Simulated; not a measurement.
Relaxed-ion elastic tensor of Sb$_{2}$Pt in space group Pa-3 (No. 205; Pt on 4a, Sb on 8c) in GPa (Voigt order), LDA (plane waves, PAW); density 11.01 g/cm³, 22.06 Å³ per atom.

```
 247  67.6  67.6   0.0   0.0   0.0
67.6   247  67.6   0.0   0.0   0.0
67.6  67.6   247   0.0   0.0   0.0
 0.0   0.0   0.0  51.4   0.0   0.0
 0.0   0.0   0.0   0.0  51.4   0.0
 0.0   0.0   0.0   0.0   0.0  51.4
```

Q: Is the crystal mechanically stable?

A: Yes: the smallest eigenvalue of C is 51.4 GPa.

Q: Work out the Voigt, Reuss and Hill averages.

A: K_V = 127, K_R = 127, K_H = 127; G_V = 66.7, G_R = 62.0, G_H = 64.4 GPa.

Q: Give Young's modulus, Poisson's ratio, Pugh's ratio and the universal anisotropy index.

A: E = 9KG/(3K + G) = 165 GPa; ν = 0.28; K/G = 1.98 (ductile by the Pugh limit of 1.75); A_U = 5G_V/G_R + K_V/K_R − 6 = 0.38.

Q: Estimate the sound speeds and the Debye temperature.

A: v_l = √((K + 4G/3)/ρ) = 4400 m/s, v_t = √(G/ρ) = 2420 m/s, mean 2700 m/s; Θ = (h/k)(3n/4πV)^(1/3) v_m = 286 K.

Q: Give the Zener ratio and Young's modulus along [100], [110] and [111].

A: A = 2C44/(C11 − C12) = 0.57; 1/E = S11 − 2(S11 − S12 − S44/2)Γ with Γ = 0, 1/4, 1/3 gives 218, 150, 136 GPa.

Q: Solve the Christoffel equation for the three sound speeds along [100], [110], [111].

A: Eigenvalues of C_ijkl n_j n_l equal ρv². In km/s, slowest first: [100] 2.16, 2.16, 4.74; [110] 2.16, 2.85, 4.35; [111] 2.64, 2.64, 4.22.

The cell was relaxed with LDA under the symmetry of its start; of distortions, only those at the zone centre were tested. No spin polarisation was allowed. The measured gap is 0.11 eV (0 K or low temperature; as given in Y. Saeed, N. Singh, D. Parker et al., Journal of Applied Physics (2013), arXiv:1402.4256), which this level misses. As this level gives no gap, shear constants depend on the k-mesh and smearing (Fermi–Dirac, 0.1 eV here). Spin–orbit coupling is left out wherever it is not named.

Potentials: the later of the program's two PAW sets.
